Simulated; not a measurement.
With LDA (plane waves, PAW), Tl in the hcp (Mg type) structure (P6_3/mmc) relaxes to a = 3.389 Å, c = 5.478 Å. Tl has 12 nearest neighbours from 3.37 Å (anticuboctahedral).

Electronic character: metallic (no gap).

Measured, for comparison: V (Å³/atom) 27.99 [static lattice; 0 K; as given in K. Lejaeghere, V. Van Speybroeck, G. Van Oost et al., Critical reviews in solid state and materials sciences (2013), arXiv:1204.2733] against 27.25. The calculation is for a static lattice.

The cell was relaxed with LDA under the symmetry of its start. Axis ratios of metals converge slowly with the k-mesh, so a and c are less sure than the volume. Scalar-relativistic: spin–orbit coupling is off unless named, which matters more the heavier the elements.

Potentials: the earlier of the program's two PAW sets. The files were generated under PBE; for other functionals the program regenerates the frozen cores, and for LDA and PBEsol the local potential too.
